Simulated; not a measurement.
Ba (bcc (W type), Im-3m) under volume change, LDA (plane waves, PAW), scaled uniformly.

```json
[
 {"V (Å³/atom)": "48.802", "E − E(relaxed) (meV/atom)": "15.9", "P (GPa)": "1.11"},
 {"V (Å³/atom)": "50.410", "E − E(relaxed) (meV/atom)": "6.8", "P (GPa)": "0.70"},
 {"V (Å³/atom)": "52.019", "E − E(relaxed) (meV/atom)": "1.7", "P (GPa)": "0.33"},
 {"V (Å³/atom)": "53.628", "E − E(relaxed) (meV/atom)": "0.0", "P (GPa)": "0.00"},
 {"V (Å³/atom)": "55.237", "E − E(relaxed) (meV/atom)": "1.5", "P (GPa)": "-0.29"},
 {"V (Å³/atom)": "56.846", "E − E(relaxed) (meV/atom)": "5.7", "P (GPa)": "-0.55"},
 {"V (Å³/atom)": "58.455", "E − E(relaxed) (meV/atom)": "12.4", "P (GPa)": "-0.77"}
]
```

What does a third-order Birch–Murnaghan fit give for V₀, B₀ and B′?

V₀ = 53.65 Å³/atom, B₀ = 10.3 GPa, B′ = 2.9.

The cell was relaxed with LDA under the symmetry of its start. The volume lies 14 % below the measured one (static lattice; 0 K; as given in Gábor I. Csonka, John P. Perdew, Adrienn Ruzsinszky et al., Physical Review B (2009), arXiv:0903.4037). Spin–orbit coupling is left out wherever it is not named.

Potentials: the earlier of the program's two PAW sets. The files were generated under PBE; for other functionals the program regenerates the frozen cores, and for LDA and PBEsol the local potential too.
